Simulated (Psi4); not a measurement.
# wB97X/def2-SVPD run of CClF3 (SMILES FC(F)(F)Cl)

What is the energy change on altering one bond length of CClF3 at wB97X/def2-SVPD? 

The results are computed with Psi4 1.11.

1 further run of the same task is left out (set aside as unsound or not needed).

**Measured values to compare with.**

NIST CCCBDB quotes, for the gas: dipole moment 0.5 D.

How close the calculation comes is told below.

## Step 1: The molecule

The species is CClF3 (5 atoms), meant as a singlet with charge 0. SMILES: `FC(F)(F)Cl`. The shape is that of a PBE0-D4/def2-TZVP optimisation.

Bond lengths: F1–C2 1.322 Å, C2–F3 1.322 Å, C2–F4 1.322 Å, C2–Cl5 1.756 Å. Angles: F1–C2–F3 108.7°, F1–C2–F4 108.7°, F1–C2–Cl5 110.2°, F3–C2–F4 108.7°, F3–C2–Cl5 110.2°, F4–C2–Cl5 110.2°.

## Step 2: Energy and gradient at wB97X/def2-SVPD

cclf3.py reads:

```python
import psi4

psi4.set_memory(1600000000)
psi4.set_num_threads(1)
psi4.set_output_file('run.log', False)

mol = psi4.geometry("""
0 1
F      0.213700     0.019100     1.326100
C     -0.002200    -0.082500     0.026100
F     -1.249600    -0.474600    -0.167100
F      0.811700    -0.999000    -0.468500
Cl     0.276300     1.463300    -0.758000
symmetry c1
""")

options = {'puream': True, 'e_convergence': 1e-09, 'd_convergence': 1e-08, 'scf_type': 'pk', 'dft_radial_points': 99, 'dft_spherical_points': 590}
psi4.set_options(options)

e_tot, wfn = psi4.gradient('wb97x/def2-SVPD', molecule=mol, return_wfn=True)
print('gradient / Eh bohr^-1')
print(e_tot.np.round(6))
print(f'energy = {wfn.energy():.10f} Eh')
for k, v in sorted(psi4.core.scalar_variables().items()):
    print(f'{k:45s} {v:18.10f}')
```

The run is started by

```sh
python cclf3.py
```

run.log:

```text
[...]
  Running in c1 symmetry.
[...]
  Nuclear repulsion =  251.228625177234051
[...]
  Multiplicity = 1
[...]
  Nalpha       = 25
  Nbeta        = 25
[...]
    Number of basis functions: 116
[...]
   @RKS iter   1:  -797.25274996962764    4.30481e-02   5.22475e-03 DIIS/ADIIS
[...]
   @RKS iter  11:  -797.38738863376102   -2.72848e-12   5.87616e-09 DIIS
[...]
    Orbital Energies [Eh]
    ---------------------
    Doubly Occupied:
       1A   -101.529903     2A    -24.829849     3A    -24.829840
       4A    -24.829825     5A    -10.603295     6A     -9.600007
       7A     -7.369341     8A     -7.357714     9A     -7.357714
      10A     -1.483355    11A     -1.382688    12A     -1.382667
      13A     -1.035613    14A     -0.844262    15A     -0.760823
      16A     -0.760817    17A     -0.725894    18A     -0.627739
      19A     -0.627738    20A     -0.590651    21A     -0.590643
      22A     -0.562470    23A     -0.542683    24A     -0.466630
      25A     -0.466628
[...]
  @RKS Final Energy:  -797.38738863376102
   => Energetics <=
    Nuclear Repulsion Energy =            251.2286251772340506
    One-Electron Energy =               -1602.2831479254600708
    Two-Electron Energy =                 601.8908817389034311
    DFT Exchange-Correlation Energy =     -48.2237476244385448
    Empirical Dispersion Energy =           0.0000000000000000
    VV10 Nonlocal Energy =                  0.0000000000000000
    Total Energy =                       -797.3873886337610202
[...]
 Multipole Moments:
 ------------------------------------------------------------------------------------
     Multipole            Electronic (a.u.)      Nuclear  (a.u.)        Total (a.u.)
 ------------------------------------------------------------------------------------
 L = 1.  Multiply by 2.5417464519 to convert [e a0] to [Debye]
 Dipole X            :         -0.1298647            0.1522480            0.0223833
 Dipole Y            :         -0.7210583            0.8448433            0.1237850
 Dipole Z            :          0.3658214           -0.4285312           -0.0627098
 Magnitude           :                                                    0.1405569
[...]
  -Total Gradient:
     Atom            X                  Y                   Z
    ------   -----------------  -----------------  -----------------
       1       -0.000651442023    -0.000479355529    -0.003619744753
       2       -0.000348362534    -0.002062168031     0.001071618810
       3        0.003505271865     0.000930756219     0.000644772316
       4       -0.002343829249     0.002407293974     0.001487770155
       5       -0.000147472948    -0.000778885015     0.000397347223
[...]
```

On the terminal:

```text
gradient / Eh bohr^-1
[[-0.000651 -0.000479 -0.00362 ]
 [-0.000348 -0.002062  0.001072]
 [ 0.003505  0.000931  0.000645]
 [-0.002344  0.002407  0.001488]
 [-0.000147 -0.000779  0.000397]]
energy = -797.3873886338 Eh
CURRENT ENERGY                                   -797.3873886338
CURRENT REFERENCE ENERGY                         -797.3873886338
DD SOLVATION ENERGY                                 0.0000000000
DFT FUNCTIONAL TOTAL ENERGY                      -797.3873886338
DFT TOTAL ENERGY                                 -797.3873886338
DFT VV10 ENERGY                                     0.0000000000
DFT XC ENERGY                                     -48.2237476244
GRID ELECTRONS ALPHA                               24.9999999023
GRID ELECTRONS BETA                                24.9999999023
GRID ELECTRONS TOTAL                               49.9999998046
NUCLEAR REPULSION ENERGY                          251.2286251772
ONE-ELECTRON ENERGY                             -1602.2831479255
PCM POLARIZATION ENERGY                             0.0000000000
PE ENERGY                                           0.0000000000
SCF ITERATION ENERGY                             -797.3873886338
SCF ITERATIONS                                     11.0000000000
SCF TOTAL ENERGY                                 -797.3873886338
TWO-ELECTRON ENERGY                               601.8908817389
XC GRID RADIAL POINTS                              99.0000000000
XC GRID SPHERICAL POINTS                          590.0000000000
XC GRID TOTAL POINTS                           282436.0000000000
```

Wall time 40 s (1 thread of AMD EPYC 7R43 (Zen 3), shared host); peak memory 0.83 GiB.

## Step 3: The distorted shape at the same level

job.dat reads:

```
memory 1.6 GB

molecule {
  F
  C 1 1.321717
  F 2 1.32177 1 108.70687
  F 2 1.321754 1 108.70932 3 -118.17671
  Cl 2 3.1599 1 110.22501 3 120.90719
  symmetry c1
}

set globals {
  basis def2-SVPD
  reference rks
  puream true
  e_convergence 1e-09
  d_convergence 1e-08
  scf_type pk
  dft_radial_points 99
  dft_spherical_points 590
}

e, wfn = gradient('wb97x', return_wfn=True)
oeprop(wfn, 'WIBERG_LOWDIN_INDICES', 'QUADRUPOLE', 'DIPOLE')
```

The run is started by

```sh
psi4 -i job.dat -o job.out -n 1
```

job.out:

```text
[...]
  Running in c1 symmetry.
[...]
  Nuclear repulsion =  205.325105042498876
[...]
  Multiplicity = 1
[...]
  Nalpha       = 25
  Nbeta        = 25
[...]
    Number of basis functions: 116
[...]
   @RKS iter   1:  -796.91919004422130   -2.43169e-01   6.06709e-03 DIIS/ADIIS
[...]
   @RKS iter  14:  -797.22555015671185    4.54747e-13   2.29526e-09 DIIS
[...]
    Orbital Energies [Eh]
    ---------------------
    Doubly Occupied:
       1A   -101.477362     2A    -24.893654     3A    -24.893644
       4A    -24.893633     5A    -10.662563     6A     -9.543097
       7A     -7.313117     8A     -7.301091     9A     -7.301091
      10A     -1.531988    11A     -1.434525    12A     -1.434504
      13A     -0.901884    14A     -0.892562    15A     -0.805626
      16A     -0.805619    17A     -0.761889    18A     -0.675463
      19A     -0.675462    20A     -0.636206    21A     -0.636196
      22A     -0.614865    23A     -0.407531    24A     -0.406146
      25A     -0.406146
[...]
  @RKS Final Energy:  -797.22555015671185
   => Energetics <=
    Nuclear Repulsion Energy =            205.3251050424988762
    One-Electron Energy =               -1509.9758507399619702
    Two-Electron Energy =                 555.4588096594294484
    DFT Exchange-Correlation Energy =     -48.0336141186780807
    Empirical Dispersion Energy =           0.0000000000000000
    VV10 Nonlocal Energy =                  0.0000000000000000
    Total Energy =                       -797.2255501567118472
[...]
  -Total Gradient:
     Atom            X                  Y                   Z
    ------   -----------------  -----------------  -----------------
       1       -0.023276900079    -0.013936916316    -0.027759505165
       2        0.047580326169     0.028507640759     0.020405873137
       3       -0.023274184942    -0.030789602974    -0.004291083143
       4       -0.038127924764    -0.005978042550    -0.004277967982
       5        0.037117578178     0.022219857693     0.015938221971
[...]
 Multipole Moments:
 ------------------------------------------------------------------------------------
     Multipole            Electronic (a.u.)      Nuclear  (a.u.)        Total (a.u.)
 ------------------------------------------------------------------------------------
 L = 1.  Multiply by 2.5417464519 to convert [e a0] to [Debye]
 Dipole X            :         -2.3752253            1.1618348           -1.2133905
 Dipole Y            :         -1.4219362            0.6955806           -0.7263556
 Dipole Z            :         -1.0199829            0.4988774           -0.5211055
 Magnitude           :                                                    1.5071364
 L = 2.  Multiply by 1.3450342976 to convert [e a0^2] to [Debye ang]
 Quadrupole XX       :       -379.3770702          352.7985582          -26.5785120
 Quadrupole XY       :       -167.6455487          166.8106485           -0.8349002
[...]
```

Wall time 43 s (1 thread of AMD EPYC 7R43 (Zen 3), shared host); peak memory 0.84 GiB.

## Step 4: Summary of results

Level: wB97X/def2-SVPD.

| quantity | value |
| --- | --- |
| first shape: total energy | -797.38739 Eh |
| first shape: dipole moment | 0.36 D |
| first shape: HOMO energy | -12.70 eV |
| first shape: LUMO energy | 2.01 eV |
| first shape: HOMO–LUMO gap | 14.70 eV |
| first shape: largest force on an atom | 0.191 eV/Å |
| distorted shape: total energy | -797.22555 Eh |
| distorted shape: dipole moment | 3.83 D |
| distorted shape: HOMO energy | -11.05 eV |
| distorted shape: LUMO energy | -4.59 eV |
| distorted shape: HOMO–LUMO gap | 6.46 eV |
| distorted shape: largest force on an atom | 3.039 eV/Å |
| energy change with the C2–Cl5 bond stretched from 1.756 to 3.160 Å | 4.404 eV |

What this shows: With the C2–Cl5 bond stretched from 1.756 to 3.160 Å the energy rises by 4.40 eV (425 kJ/mol). The first shape isn't relaxed at this level, so the change isn't measured from a minimum. A restricted reference can't describe the breaking bond well at this length. The measured dipole moment is 0.50 D (NIST CCCBDB); the computed value is 0.14 D (29 %) too low.
